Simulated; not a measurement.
CeO$_{2}$: computed property card

CeO$_{2}$:
```xyz
3
Lattice="0.0000 2.6990 2.6990 2.6990 0.0000 2.6990 2.6990 2.6990 0.0000" Properties=species:S:1:pos:R:3 pbc="T T T"
Ce     0.0000     0.0000     0.0000
O      1.3495     1.3495     1.3495
O      4.0485     4.0485     4.0485
```

Space group Fm-3m (No. 225), fluorite; conventional cell a = 5.3981 Å, b = 5.3981 Å, c = 5.3981 Å, α = 90.00°, β = 90.00°, γ = 90.00°.

Method: PBEsol (plane waves, PAW). Geometry: relaxed at this level of theory. Other levels are named where they apply.

Cell and energy:

| Quantity | Result |
|---|---|
| Volume per atom | 13.11 Å³ |
| Density | 7.27 g/cm³ |
| Formation energy from the elements (no fitted shifts) | -3.46 eV/atom |

Electronic structure:

| Property | Value |
|---|---|
| Band gap | 1.98 eV (indirect) |
| Valence-band maximum | on the K–Γ line, 28 % of the way from K |
| Conduction-band minimum | at L (4 equivalent valleys) |
| Smallest direct gap on the standard path | 2.08 eV |
| Electron effective mass | 1.3, 11, 11 mₑ (principal values) |
| Electron effective mass with spin–orbit coupling | 1.7, 11, 11 mₑ (principal values) |
| Hole effective mass | 1.1, 1.3, 2.0 mₑ (principal values) |
| Hole effective mass with spin–orbit coupling | 1.1, 1.3, 1.9 mₑ (principal values) |
| Gap with spin–orbit coupling | 1.90 eV |

Mechanics:

| Quantity | Result |
|---|---|
| Bulk modulus (Birch–Murnaghan fit) | 1920 kbar |
| Pressure derivative B′ | 4.4 |
| Elastic constants (relaxed ions, GPa) | C11 = 358, C12 = 109, C44 = 59.2 |
| Mechanical stability | stable (all eigenvalues of C positive) |
| Hill bulk and shear moduli | 192 and 80.1 GPa |
| Young's modulus | 211 GPa |
| Poisson's ratio | 0.32 |
| Debye temperature from the elastic constants | 469 K |

Dielectric response:

| Property | Result |
|---|---|
| Electronic dielectric constant ε∞ (DFPT) | 7.77 |
| Static dielectric constant ε0 (ions relaxed, cell fixed) | 28.6 |
| Born charges (a third of the trace) | Ce +5.77, O -2.88 e |

Phonons:

| Quantity | Value |
|---|---|
| Highest zone-centre frequency (without LO–TO term) | 434 cm⁻¹ |
| Zone-centre stability | no imaginary mode at Γ |
| Dynamical stability on the path | stable (no imaginary branch) |
| Zero-point energy | 55.6 meV/atom |
| Vibrational entropy at 300 K | 21.5 J/(K·mol of atoms) |

Measured values beside these (the calculation is for a static lattice, so differences also hold thermal and zero-point effects unless the basis says static lattice):

```tsv
quantity	measured	PBEsol	basis and source
a (Å)	5.391	5.398	0 K or low temperature; 0 K; extrapolated to 0 K; as given in arXiv:2411.06536
B₀ (GPa)	220	192	room temperature; as given in High Pressure Brillouin Spectroscopy and X-ray Diffraction of Cerium Dioxide, PMC8269805
ε∞	5.31	7.77	temperature not stated; as given in Toward a consistent prediction of defect chemistry in CeO2 (PMC9835833)
C11 (GPa)	403	358	temperature not stated; as given in Atomistic and experimental study on thermal conductivity of bulk and porous cerium dioxide (PMC6474893)
C12 (GPa)	105	109	temperature not stated; as given in Atomistic and experimental study on thermal conductivity of bulk and porous cerium dioxide (PMC6474893)
C44 (GPa)	60.0	59.2	temperature not stated; as given in Atomistic and experimental study on thermal conductivity of bulk and porous cerium dioxide (PMC6474893)
ΔH_f (eV/atom)	-3.76	-3.46	room temperature; 298 K; as given in CRC Handbook of Chemistry and Physics, Standard Thermodynamic Properties of Chemical Substances
```

The PBEsol relaxation kept the symmetry of its start. No spin polarisation was allowed. The 4f shell is in the valence. No Hubbard U is applied. The references are the lowest solids computed at this level, not always the standard phases (solids in place of the gases). Spin–orbit coupling is left out wherever it is not named.

Potentials: the later of the program's two PAW sets.
